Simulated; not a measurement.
System: HfO2 (P2₁/c, No. 14). Method: PBE (plane waves, PAW).

Run with plane-wave cutoff 520 eV, 8×8×8 k mesh, Fermi–Dirac smearing 0.01 eV, scalar-relativistic PAW data made under PBE.

Response to compression and expansion:

Shape and atoms are relaxed at each volume.

```
V (Å³/atom)  P (GPa)  direct gap at Γ (eV)  smallest gap on the k mesh (eV)
-----------  -------  --------------------  -------------------------------
11.354          7.31                 4.495                            4.153
11.590          3.82                 4.493                            4.049
11.827          0.00                 4.530                            4.040
12.063         -3.75                 4.553                            4.053
12.300         -7.05                 4.569                            4.075
```

The fundamental gap (4.04 eV at the equilibrium volume, with added k points) lies elsewhere than Γ–Γ.

Measured, for comparison: band gap 5.7 eV (temperature not stated, not corrected to a static lattice, sources range from 5.70 to 5.84; as tabulated in Choudhary et al. (2018), arXiv:1804.01032).

This is the monoclinic (baddeleyite-type) phase, the stable form of HfO2 at ambient conditions. Its symmetry was kept at each volume.

Spin–orbit coupling is not included.
